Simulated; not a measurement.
Rock-salt BaSe was calculated with PBE+SOC (PAW).

Settings: plane-wave cutoff 520 eV, 10×10×10 k mesh, Fermi–Dirac smearing 0.01 eV, PAW data made under PBE.

Computed points:

```
V (Å³/atom)  E − E_lowest (meV/atom)  P (GPa)
-----------  -----------------------  -------
34.659                         16.66    2.552
35.396                          7.13    1.607
36.133                          1.72    0.760
36.871                          0.00    0.000
37.608                          1.59   -0.680
38.346                          6.16   -1.291
39.083                         13.38   -1.839
```

Problem. Estimate the bulk modulus and its pressure derivative from these points.

Solution. V0 = 36.871 Å³/atom, B0 = 35.9 GPa, B′ = 4.4 (fit to the energies at full precision).

Measured, for comparison: equilibrium volume per atom 35.85 Å³/atom (room temperature, not corrected to a static lattice; as tabulated in Lucero et al. (2012), arXiv:1111.4515). Computed (rounded) less measured: equilibrium volume per atom +2.8 %.
